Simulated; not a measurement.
# AlBH (doublet): one geometry, many settings at distance B1–H3 = 1.920 Å

What do other methods and options give for AlBH (doublet) at this geometry, and how long do they take?

Program: an electronic-structure code, Gaussian basis. Level of theory: the settings change from run to run. These are calculated values, not measurements.

19 further runs of the same task are left out: 4 for a mislabelled method, 12 that didn't finish, 3 set aside as unsound or not needed.

### 1 What is computed

The geometry derives from a PBE0/def2-TZVP stationary point (not a proven minimum). One bond is set to the value named and the two fragments are kept rigid.

3 atoms, charge 0, spin multiplicity 2.

Atoms are counted from 1 here; the program's logs count them from 0.

Bond lengths: B1–Al2 2.120 Å.

As a file:

```xyz
3
AlBH
B     0.0000   -0.1358    0.0771
Al    0.0000   -0.0772   -2.0423
H     0.0000    0.2130    1.9652
```

### 2 MRCISD+Q(7,5)/6-31G

The input, in.yaml:

```yaml
crystal:
  periodic: [false, false, false]
  atoms:
    - {symbol: B, position_ang: [0.000000, -0.135806, 0.077107]}
    - {symbol: Al, position_ang: [0.000000, -0.077175, -2.042268]}
    - {symbol: H, position_ang: [0.000000, 0.212982, 1.965161]}
basis:
  gaussian: {orbitals: 6-31G}
magnetization: {spin_polarized: false, initial_magnetization: 1}
correlation: {method: fic_mrcisd_q, electrons: outside_noble_gas, active_space: {window: {electrons: 7, orbitals: 5}}}
scf: {lower_state_search: off}
```

On the command line:

```bash
dft run in.yaml --threads 1 --pin off --events-out ev --progress --plain --max-ram 2393MiB
```

What it wrote, shortened:

```text
Functional definition: HF
  name "HF"
  cite "Fock, Z. Phys. 61, 126 (1930) doi:10.1007/BF01340294"
  parent pbe
[...]
296 factors; integrals over basis functions are off by at most 2.2e-4 eV
[...]
mean field -7263.64485060 eV, -266.9340247843 hartree, gradient 5.1e-6 eV, S^2 0.750000; 0 other end points of the search recorded, 0 dependent functions left out
reference -7263.64485060 eV, -266.9340247843 hartree; 10, 9 occupied and 14, 15 virtual orbitals, 296 factors
state -7264.02775803 eV, -266.9480963726 hartree
contracted CI cycle   1: correlation 0.00000000 eV, 0.0000000000 hartree, residual 8.35e0 eV
contracted CI cycle   2: correlation -2.24343689 eV, -0.0824447851 hartree, residual 2.33e0 eV
contracted CI cycle   3: correlation -2.46556952 eV, -0.0906080087 hartree, residual 8.69e-1 eV
contracted CI cycle   4: correlation -2.49273048 eV, -0.0916061553 hartree, residual 2.89e-1 eV
contracted CI cycle   5: correlation -2.49577323 eV, -0.0917179746 hartree, residual 1.11e-1 eV
contracted CI cycle   6: correlation -2.49621994 eV, -0.0917343907 hartree, residual 4.05e-2 eV
contracted CI cycle   7: correlation -2.49629172 eV, -0.0917370287 hartree, residual 1.82e-2 eV
contracted CI cycle   8: correlation -2.49630697 eV, -0.0917375892 hartree, residual 7.71e-3 eV
contracted CI cycle   9: correlation -2.49630929 eV, -0.0917376743 hartree, residual 3.00e-3 eV
contracted CI cycle  10: correlation -2.49630963 eV, -0.0917376868 hartree, residual 1.11e-3 eV
contracted CI cycle  11: correlation -2.49630967 eV, -0.0917376884 hartree, residual 4.49e-4 eV
state -7264.02775803 eV, -266.9480963726 hartree; corrected -7266.84081913 eV, -267.0514744613 hartree
Total energy: -7266.84081913 eV, -267.0514744613 hartree
Checks for a lower state left out: stability, starts, cluster_reference, orbital_swaps, neighbouring_geometries, increment
```

It took 1.1 s on 1 thread of Arm Neoverse N1, shared host.

From the report: 28 determinants; active occupations 2.00, 2.00, 1.93, 1.00, 0.07.

### 3 CASSCF(1,7)/6-31G

in.yaml, as its differences from that of step 2:

```diff
@@ -9,3 +9,3 @@
 magnetization: {spin_polarized: false, initial_magnetization: 1}
-correlation: {method: fic_mrcisd_q, electrons: outside_noble_gas, active_space: {window: {electrons: 7, orbitals: 5}}}
-scf: {lower_state_search: off}
+correlation: {active_space: {window: {electrons: 1, orbitals: 7}}}
+output: {forces: true}
```

Launched as before.

What it wrote, shortened:

```text
Functional definition: HF
  name "HF"
  cite "Fock, Z. Phys. 61, 126 (1930) doi:10.1007/BF01340294"
  parent pbe
[...]
296 factors; integrals over basis functions are off by at most 2.2e-4 eV
[...]
mean field -7263.66224840 eV, -266.9346641415 hartree, gradient 1.7e-6 eV, S^2 0.750000; 9 other end points of the search recorded, 0 dependent functions left out
reference -7263.66224840 eV, -266.9346641415 hartree; 10, 9 occupied and 14, 15 virtual orbitals, 296 factors
state -7263.66224840 eV, -266.9346641415 hartree
[...]
Total energy: -7263.66224840 eV, -266.9346641415 hartree
Atom 0 at     0.000000    -0.135806     0.077107 Å, force    -0.000000     0.681577     5.147449 eV/Å
Atom 1 at     0.000000    -0.077175    -2.042268 Å, force     0.000000     0.043651    -1.149670 eV/Å
Atom 2 at     0.000000     0.212982     1.965161 Å, force     0.000000    -0.725228    -3.997779 eV/Å
Dipole moment:    -0.000000     0.008391    -0.193521 e Å
```

Run time: 1.2 s. Hardware: 1 thread of Arm Neoverse N1, shared host.

From the report: 7 determinants; active occupations 1.00, 0.00, 0.00, 0.00, 0.00, 0.00, 0.00. With so small a space the active step adds no correlation: the energy is the mean field's.

### 4 CCSDT on ROHF/def2-SVP

in.yaml, as its differences from that of step 3:

```diff
@@ -7,5 +7,5 @@
 basis:
-  gaussian: {orbitals: 6-31G}
+  gaussian: {orbitals: def2-SVP}
 magnetization: {spin_polarized: false, initial_magnetization: 1}
-correlation: {active_space: {window: {electrons: 1, orbitals: 7}}}
-output: {forces: true}
+correlation: {method: ccsdt, electrons: outside_noble_gas}
+scf: {lower_state_search: off}
```

Same command.

What it wrote, shortened:

```text
Functional definition: HF
  name "HF"
  cite "Fock, Z. Phys. 61, 126 (1930) doi:10.1007/BF01340294"
  parent pbe
[...]
594 factors; integrals over basis functions are off by at most 1.6e-7 eV
[...]
mean field -7261.74359966 eV, -266.8641551010 hartree, gradient 2.0e-6 eV, S^2 0.750000; 0 other end points of the search recorded, 0 dependent functions left out
6 core orbitals not correlated: weight in the atoms' cores, before any rotation towards them, 1.000 or more for the frozen orbitals, at most 0.000 for the correlated occupied ones
reference -7261.74359966 eV, -266.8641551010 hartree; 4, 3 occupied and 27, 28 virtual orbitals, 594 factors
second order -2.93343370 eV of doubles, -0.04538343 eV of singles
cycle   1  -3.63385804 eV  change   -6.5e-1 eV  update   1.0e-1
[...]
cycle  31  -4.27833790 eV  change   -1.7e-7 eV  update   8.3e-7
Total energy: -7266.02193756 eV, -267.0213811187 hartree
Checks for a lower state left out: stability, starts, cluster_reference, orbital_swaps, neighbouring_geometries, increment
```

Run time: 6 s. Hardware: 1 thread of Arm Neoverse N1, shared host.

From the report: correlation -4.2783 eV; T1 0.036; largest double amplitude 0.09.

### 5 MRCISD+Q(relaxed)(1,9)/6-31G

The input, in.yaml:

```yaml
crystal:
  periodic: [false, false, false]
  atoms:
    - {symbol: B, position_ang: [0.000000, -0.135806, 0.077107]}
    - {symbol: Al, position_ang: [0.000000, -0.077175, -2.042268]}
    - {symbol: H, position_ang: [0.000000, 0.212982, 1.965161]}
basis:
  gaussian: {orbitals: 6-31G}
magnetization: {spin_polarized: false, initial_magnetization: 1}
hamiltonian: {pseudopotentials: {relativity: none}}
correlation: {method: fic_mrcisd_q_relaxed, electrons: outside_noble_gas, active_space: {window: {electrons: 1, orbitals: 9}, states: [{multiplicity: 2, weights: [0.5, 1, 1]}]}}
```

Same command.

What it wrote, shortened:

```text
Functional definition: HF
  name "HF"
  cite "Fock, Z. Phys. 61, 126 (1930) doi:10.1007/BF01340294"
  parent pbe
[...]
498 factors; integrals over basis functions are off by at most 1.6e-7 eV
[...]
mean field -7263.66227546 eV, -266.9346651362 hartree, gradient 6.1e-6 eV, S^2 0.750000; 9 other end points of the search recorded, 0 dependent functions left out
reference -7263.66227546 eV, -266.9346651362 hartree; 10, 9 occupied and 14, 15 virtual orbitals, 498 factors
state -7263.59489069 eV, -266.9321887913 hartree
state -7263.58809117 eV, -266.9319389136 hartree
state -7260.49380217 eV, -266.8182258903 hartree
contracted CI cycle   1: correlation 0.00000000 eV, 0.0000000000 hartree, residual 8.80e0 eV
contracted CI cycle   2: correlation -2.46029759 eV, -0.0904142690 hartree, residual 2.87e0 eV
contracted CI cycle   3: correlation -2.79634955 eV, -0.1027639504 hartree, residual 1.05e0 eV
[...]
contracted CI cycle  81: correlation -3.05430859 eV, -0.1122437703 hartree, residual 1.86e-4 eV
contracted CI cycle  82: correlation -3.05430859 eV, -0.1122437703 hartree, residual 1.72e-4 eV
contracted CI cycle  83: correlation -3.05430859 eV, -0.1122437703 hartree, residual 1.29e-4 eV
contracted CI cycle  84: correlation -3.05430859 eV, -0.1122437704 hartree, residual 3.36e-4 eV
contracted CI cycle  85: correlation -3.05430859 eV, -0.1122437704 hartree, residual 2.95e-4 eV
contracted CI cycle  86: correlation -3.05430859 eV, -0.1122437704 hartree, residual 6.60e-5 eV
contracted CI cycle  87: correlation -3.05430859 eV, -0.1122437704 hartree, residual 5.26e-5 eV
contracted CI cycle  88: correlation -3.05430859 eV, -0.1122437704 hartree, residual 5.88e-5 eV
contracted CI cycle  89: correlation -3.05430859 eV, -0.1122437704 hartree, residual 4.62e-5 eV
state -7260.49380217 eV, -266.8182258903 hartree; corrected -7264.32212811 eV, -266.9589142736 hartree
WARN: 6 active orbitals are nearly empty or full. The corrections depend on them more than the energy does, and are more stable in an active space without them
Total energy: -7265.84166060 eV, -267.0147560626 hartree
```

Run time: 20 s. Hardware: 1 thread of Arm Neoverse N1, shared host; peak memory 0.3 GiB.

From the report: 6 determinants; active occupations (of the averaged states) 0.40, 0.40, 0.20, 0.00, 0.00, 0.00, 0.00, 0.00, 0.00. The report marks this result as in doubt.

### 6 CCSDT(Q)/B on UHF/6-31G

The input, in.yaml:

```yaml
crystal:
  periodic: [false, false, false]
  atoms:
    - {symbol: B, position_ang: [0.000000, -0.135806, 0.077107]}
    - {symbol: Al, position_ang: [0.000000, -0.077175, -2.042268]}
    - {symbol: H, position_ang: [0.000000, 0.212982, 1.965161]}
basis:
  gaussian: {orbitals: 6-31G}
magnetization: {spin_polarized: true, initial_magnetization: 1}
correlation: {method: ccsdt_q_b, electrons: valence}
```

Same command.

What it wrote, shortened:

```text
Functional definition: HF
  name "HF"
  cite "Fock, Z. Phys. 61, 126 (1930) doi:10.1007/BF01340294"
  parent pbe
[...]
498 factors; integrals over basis functions are off by at most 1.6e-7 eV
[...]
mean field -7263.97449998 eV, -266.9461391754 hartree, gradient 1.7e-6 eV, S^2 1.467715; 29 other end points of the search recorded, 0 dependent functions left out
determinant -7263.97449998 eV, -266.9461391754 hartree, with singles and doubles -7266.62510082 eV, -267.0435469598 hartree
determinant -7263.97244153 eV, -266.9460635289 hartree, with singles and doubles -7266.62721438 eV, -267.0436246315 hartree
determinant -7263.92748951 eV, -266.9444115726 hartree, with singles and doubles -7266.60833160 eV, -267.0429307022 hartree
determinant -7263.90870523 eV, -266.9437212630 hartree, with singles and doubles -7266.66758004 eV, -267.0451080423 hartree
[...]
determinant -7263.90870523 eV, -266.9437212630 hartree, with singles and doubles -7266.67959806 eV, -267.0455496963 hartree
determinant -7263.88828909 eV, -266.9429709839 hartree, with singles and doubles -7266.67881530 eV, -267.0455209306 hartree
determinant -7263.15243311 eV, -266.9159287754 hartree, with singles and doubles -7266.58092956 eV, -267.0419236960 hartree
6 core orbitals not correlated: weight in the atoms' cores, before any rotation towards them, 1.000 or more for the frozen orbitals, at most 0.000 for the correlated occupied ones
reference -7263.88828910 eV, -266.9429709839 hartree; 4, 3 occupied and 14, 15 virtual orbitals, 498 factors
second order -1.59092371 eV of doubles, -0.00000000 eV of singles
cycle   1  -2.08378452 eV  change   -4.9e-1 eV  update   9.7e-2
[...]
cycle  35  -2.93398862 eV  change    2.5e-7 eV  update   6.3e-7
perturbative correction -0.00666727 eV, -0.0002450178 hartree
Total energy: -7266.82894499 eV, -267.0510380948 hartree
```

Wall time 15 s (1 thread of Arm Neoverse N1, shared host).

From the report: ⟨S²⟩ of the determinant 1.090 (pure doublet: 0.75); correlation -2.9407 eV; T1 0.090; largest double amplitude 0.10.

### 7 CISD/x2c-TZVPPall

The input, in.yaml:

```yaml
crystal:
  periodic: [false, false, false]
  atoms:
    - {symbol: B, position_ang: [0.000000, -0.135806, 0.077107]}
    - {symbol: Al, position_ang: [0.000000, -0.077175, -2.042268]}
    - {symbol: H, position_ang: [0.000000, 0.212982, 1.965161]}
basis:
  gaussian: {orbitals: x2c-TZVPPall, point_charges: [{charge: -1.00, position_ang: [4.772, -0.222, -0.134]}]}
magnetization: {spin_polarized: false, initial_magnetization: 1}
correlation: {active_space: {ras: {orbitals: [3, 1, 77], electrons: 7, max_holes: 2, max_particles: 2}, fixed_orbitals: true}}
scf: {lower_state_search: off}
```

The command is unchanged.

What it wrote, shortened:

```text
Functional definition: HF
  name "HF"
  cite "Fock, Z. Phys. 61, 126 (1930) doi:10.1007/BF01340294"
  parent pbe
[...]
518 factors; integrals over basis functions are off by at most 1.2e-3 eV
[...]
mean field -7277.11724802 eV, -267.4291262575 hartree, gradient 1.7e-6 eV, S^2 0.750000; 0 other end points of the search recorded, 0 dependent functions left out
reference -7277.11724802 eV, -267.4291262575 hartree; 10, 9 occupied and 77, 78 virtual orbitals, 518 factors
state -7281.38478069 eV, -267.5859551904 hartree
Total energy: -7281.38478069 eV, -267.5859551904 hartree
Relativity: scalar
Checks for a lower state left out: stability, starts, cluster_reference, orbital_swaps, neighbouring_geometries, increment
```

It took 21 s on 1 thread of Arm Neoverse N1, shared host; peak memory 0.44 GiB.

From the report: 143,301 determinants.

### 8 The runs in one table

Where basis and cores are those of an earlier FCI/6-31G run (-7266.8314 eV), and the state is the same kind, the miss against it is given. † marks a result that the program doubts.

```tsv
level	correlated	functions	energy (eV)	from FCI (meV)	time
MRCISD+Q(7,5)/6-31G	outside noble gas	24	-7266.8408	-9.4	1.1 s
CASSCF(1,7)/6-31G		24	-7263.6622	3169.2	1.2 s
CCSDT on ROHF/def2-SVP	outside noble gas	37	-7266.0219		6 s
MRCISD+Q(relaxed)(1,9)/6-31G (mean of several states) †	outside noble gas	24	-7265.8417		20 s
CCSDT(Q)/B on UHF/6-31G	valence	24	-7266.8289	2.5	15 s
CISD/x2c-TZVPPall (beside a point charge)	outside noble gas	87	-7281.3848		21 s
```

### 9 Outcome

| quantity | value |
| --- | --- |
| runs | 6 |
| quickest | MRCISD+Q(7,5)/6-31G, 1.1 s |
| slowest | CISD/x2c-TZVPPall (beside a point charge), 21 s |

What this shows: Total energies in different bases, with other cores or another treatment of relativity can't be set against each other. CISD/x2c-TZVPPall (beside a point charge) took 18 times as long as MRCISD+Q(7,5)/6-31G; the jobs differ in more than the method. Among the correlated runs with a miss given, it spans -9 to +2 meV. Hartree-Fock, CASSCF and CASCI lack dynamic correlation by design.
